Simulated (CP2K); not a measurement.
# SiH3Cl (chlorosilane): AM1

What is the energy change on altering one bond length of SiH3Cl (chlorosilane) at AM1? 

The results are computed with CP2K 2026.2.

1 further run of the same task is left out (set aside as unsound or not needed).

**Experimental background.**

NIST CCCBDB quotes, for the gas: dipole moment 1.31 D.

How close the calculation comes is told below.

## (1) The system as given

SiH3Cl: 5 atoms, total charge 0, spin state singlet. SMILES: `[SiH3]Cl`. The shape is that of a PBE0-D4/def2-TZVP optimisation.

Bond lengths: Si1–Cl2 2.054 Å, Si1–H3 1.481 Å, Si1–H4 1.481 Å, Si1–H5 1.480 Å. Angles: Cl2–Si1–H3 108.5°, Cl2–Si1–H4 108.5°, Cl2–Si1–H5 108.6°, H3–Si1–H4 110.4°, H3–Si1–H5 110.4°, H4–Si1–H5 110.4°.

## (2) Energy and gradient at AM1

File molecule.pdb:

```
HETATM    1 Si   MOL A   1      -0.112   0.019  -0.031  1.00  0.00          SI
HETATM    2 Cl   MOL A   1       1.838  -0.514   0.330  1.00  0.00          CL
HETATM    3 H    MOL A   1      -0.951  -0.488   1.079  1.00  0.00           H
HETATM    4 H    MOL A   1      -0.535  -0.586  -1.315  1.00  0.00           H
HETATM    5 H    MOL A   1      -0.191   1.495  -0.105  1.00  0.00           H
END
```

File qs.inp:

```
&GLOBAL
  PROJECT_NAME qs
  RUN_TYPE ENERGY_FORCE
  PRINT_LEVEL MEDIUM
&END GLOBAL

&FORCE_EVAL
  METHOD Quickstep
  &DFT
    # Quickstep
    &QS
      METHOD AM1
      EPS_DEFAULT 1.0E-10
      &SE
        &COULOMB
          CUTOFF [angstrom] 50
          RC_RANGE [angstrom] 0
        &END COULOMB
        &EXCHANGE
          CUTOFF [angstrom] 50
          RC_RANGE [angstrom] 0
        &END EXCHANGE
      &END SE
    &END QS
    &POISSON
      PERIODIC NONE
      POISSON_SOLVER ANALYTIC
    &END POISSON
    # SCF settings
    &SCF
      SCF_GUESS ATOMIC
      EPS_SCF 1.0E-06
      MAX_SCF 40
      &OT
        MINIMIZER DIIS
        PRECONDITIONER FULL_ALL
      &END OT
      &OUTER_SCF
        EPS_SCF 1.0E-06
        MAX_SCF 8
      &END OUTER_SCF
    &END SCF
    &PRINT
      &MOMENTS
        PERIODIC F
        REFERENCE COM
        MAX_MOMENT 1
      &END MOMENTS
      &MO_CUBES
        NLUMO 3
        NHOMO -1
        WRITE_CUBE F
      &END MO_CUBES
      &HIRSHFELD OFF
      &END HIRSHFELD
    &END PRINT
  &END DFT
  # atoms, cell and kinds
  &SUBSYS
    # vacuum box
    &CELL
      ABC 18.8 18.1 18.4
      PERIODIC NONE
    &END CELL
    &TOPOLOGY
      COORD_FILE_NAME molecule.pdb
      COORD_FILE_FORMAT PDB
      CONN_FILE_FORMAT OFF
      &CENTER_COORDINATES
      &END CENTER_COORDINATES
    &END TOPOLOGY
  &END SUBSYS
  &PRINT
    &FORCES ON
    &END FORCES
  &END PRINT
&END FORCE_EVAL
```

Command:

```
$ OMP_NUM_THREADS=1 cp2k.psmp qs.inp > qs.out
```

Log (excerpt; [...] marks lines left out):

```text
CP2K| version string:                                       CP2K version 2026.2
[...]
 GLOBAL| Method name                                                        CP2K
[...]
 GLOBAL| Run type                                                   ENERGY_FORCE
[...]
                             - Atoms:                                          5
[...]
                             - Spherical basis functions:                     11
[...]
 Number of electrons:                                                         14
[...]
     1 OT DIIS     0.15E+00    0.0     0.33225733       -16.7798828242 -1.68E+01
[...]
     2 OT DIIS     0.15E+00    0.0     0.00000069       -18.3652617700 -1.04E-11
  *** SCF run converged in     2 steps ***
  Core-core repulsion energy [eV]:                            380.22437831292916
  Core Hamiltonian energy [eV]:                              -790.71079849365537
  Two-electron integral energy [eV]:                         -178.51553493794711
  Electronic energy [eV]:                                    -879.96856596262899
  Total energy [eV]:                                         -499.74418764969988
  Atomic reference energy [eV]:                               498.12488330862499
  Heat of formation [kcal/mol]:                               -37.34204817036290
[...]
 SE_DIPOLE| Moment [Debye]          1.59409760      -0.43702741       0.29550709
 SE_DIPOLE| Derivative [a.u.]       0.00000000       0.00000000       0.00000000
 *** WARNING in qs_scf_post_se.F:140 :: Printing of MO cube files not ***
 *** implemented for Semi-Empirical method.                           ***
 ENERGY| Total FORCE_EVAL ( QS ) energy [hartree]            -18.365261770011877
 FORCES| Atomic forces [hartree/bohr]
 FORCES|   Atom     x               y               z               |f|
 FORCES|      1 -6.26924463E-03  1.35791996E-03 -1.18244793E-03   6.52269561E-03
 FORCES|      2  5.65050186E-03 -1.52589638E-03  1.03902245E-03   5.94441744E-03
 FORCES|      3  2.15906931E-03  3.10399614E-03 -5.93407841E-03   7.03631003E-03
 FORCES|      4  1.02572449E-04  3.62067964E-03  6.10013884E-03   7.09447222E-03
 FORCES|      5 -1.64289899E-03 -6.55669935E-03 -2.26349437E-05   6.75943310E-03
 FORCES| Sum    -2.22044605E-16 -2.77555756E-17  9.71445147E-17
 FORCES| Total atomic force                                       2.43949247E-16
[...]
```

It took 1 s on 1 thread of Intel Xeon 6975P-C (Granite Rapids), shared host; peak memory 0.19 GiB.

## (3) The distorted shape, same level

File molecule.pdb:

```
HETATM    1 Si   MOL A   1      -0.120   0.166  -0.038  1.00  0.00          SI
HETATM    2 Cl   MOL A   1       1.830  -0.366   0.323  1.00  0.00          CL
HETATM    3 H    MOL A   1      -0.959  -0.341   1.072  1.00  0.00           H
HETATM    4 H    MOL A   1      -0.543  -0.438  -1.322  1.00  0.00           H
HETATM    5 H    MOL A   1      -0.191   1.495  -0.105  1.00  0.00           H
END
```

File run.inp:

```
&GLOBAL
  PROJECT_NAME run
  RUN_TYPE ENERGY_FORCE
  PRINT_LEVEL MEDIUM
&END GLOBAL
&FORCE_EVAL
  METHOD QS
  &DFT
    &QS
      METHOD AM1
      EPS_DEFAULT 1.0E-10
      &SE
        &COULOMB
          CUTOFF [angstrom] 50
          RC_RANGE [angstrom] 0
        &END COULOMB
        &EXCHANGE
          CUTOFF [angstrom] 50
          RC_RANGE [angstrom] 0
        &END EXCHANGE
      &END SE
    &END QS
    # cluster boundary conditions
    &POISSON
      PERIODIC NONE
      POISSON_SOLVER ANALYTIC
    &END POISSON
    &SCF
      SCF_GUESS ATOMIC
      EPS_SCF 1.0E-06
      MAX_SCF 40
      &OT
        MINIMIZER DIIS
        PRECONDITIONER FULL_ALL
      &END OT
      &OUTER_SCF
        EPS_SCF 1.0E-06
        MAX_SCF 8
      &END OUTER_SCF
    &END SCF
    # extra output
    &PRINT
      &MOMENTS
        PERIODIC F
        REFERENCE COM
        MAX_MOMENT 1
      &END MOMENTS
      &MO_CUBES
        NLUMO 3
        NHOMO -1
        WRITE_CUBE F
      &END MO_CUBES
      &HIRSHFELD OFF
      &END HIRSHFELD
    &END PRINT
  &END DFT
  # atoms, cell and kinds
  &SUBSYS
    # vacuum box
    &CELL
      ABC 18.8 17.9 18.4
      PERIODIC NONE
    &END CELL
    &TOPOLOGY
      COORD_FILE_NAME molecule.pdb
      COORD_FILE_FORMAT PDB
      CONN_FILE_FORMAT OFF
      &CENTER_COORDINATES
      &END CENTER_COORDINATES
    &END TOPOLOGY
  &END SUBSYS
  &PRINT
    &FORCES ON
    &END FORCES
  &END PRINT
&END FORCE_EVAL
```

Command:

```
$ OMP_NUM_THREADS=1 cp2k.psmp run.inp > run.out
```

Log (excerpt; [...] marks lines left out):

```text
CP2K| version string:                                       CP2K version 2026.2
[...]
 GLOBAL| Method name                                                        CP2K
[...]
 GLOBAL| Run type                                                   ENERGY_FORCE
[...]
                             - Atoms:                                          5
[...]
                             - Spherical basis functions:                     11
[...]
 Number of electrons:                                                         14
[...]
     1 OT DIIS     0.15E+00    0.0     0.33869727       -16.7494766645 -1.67E+01
[...]
    38 OT DIIS     0.15E+00    0.0     0.00000074       -18.3591626115 -1.09E-11
  *** SCF run converged in    38 steps ***
  Core-core repulsion energy [eV]:                            384.50186507804733
  Core Hamiltonian energy [eV]:                              -790.15983221079352
  Two-electron integral energy [eV]:                         -187.84050794877697
  Electronic energy [eV]:                                    -884.08008618518204
  Total energy [eV]:                                         -499.57822110713471
  Atomic reference energy [eV]:                               498.12488330862499
  Heat of formation [kcal/mol]:                               -33.51476847381009
[...]
 SE_DIPOLE| Moment [Debye]          1.61427659      -0.43250924       0.29823698
 SE_DIPOLE| Derivative [a.u.]       0.00000000       0.00000000       0.00000000
 *** WARNING in qs_scf_post_se.F:140 :: Printing of MO cube files not ***
 *** implemented for Semi-Empirical method.                           ***
 ENERGY| Total FORCE_EVAL ( QS ) energy [hartree]            -18.359162611529115
 FORCES| Atomic forces [hartree/bohr]
 FORCES|   Atom     x               y               z               |f|
 FORCES|      1 -3.96313313E-03 -5.57715311E-02  1.64529797E-03   5.59363666E-02
 FORCES|      2  6.93076353E-03 -2.82143284E-03  1.31276603E-03   7.59732328E-03
 FORCES|      3  2.18464657E-03  1.86617770E-03 -5.77238030E-03   6.44792014E-03
 FORCES|      4  1.32540587E-04  2.28158783E-03  5.94581373E-03   6.36992237E-03
 FORCES|      5 -5.28481756E-03  5.44451984E-02 -3.13149743E-03   5.47906489E-02
 FORCES| Sum    -3.60822483E-16 -1.38777878E-17  3.46944695E-17
 FORCES| Total atomic force                                       3.62752207E-16
[...]
```

Run time: 1 s. Hardware: 1 thread of Intel Xeon 6975P-C (Granite Rapids), shared host; peak memory 0.19 GiB.

## (4) Summary of results

Level: AM1.

```
                                                          quantity           value
                                         first shape: total energy    -18.36526 Eh
                                        first shape: dipole moment          1.68 D
                                    first shape: heat of formation  -37.3 kcal/mol
                             first shape: largest force on an atom      0.365 eV/Å
                                     distorted shape: total energy    -18.35916 Eh
                                    distorted shape: dipole moment          1.70 D
        distorted shape: heat of formation at this unrelaxed shape  -33.5 kcal/mol
                         distorted shape: largest force on an atom      2.876 eV/Å
energy change with the Si1–H5 bond shortened from 1.480 to 1.333 Å        0.166 eV
```

In words: With the Si1–H5 bond shortened from 1.480 to 1.333 Å the energy rises by 0.17 eV (16.0 kJ/mol). The first shape isn't relaxed at this level, so the change isn't measured from a minimum. The largest force (first shape) is 0.36 eV/Å: the shape isn't a stationary point for this species at this level. The measured dipole moment is 1.31 D (NIST CCCBDB); the computed value is 0.37 D (28 %) too high.
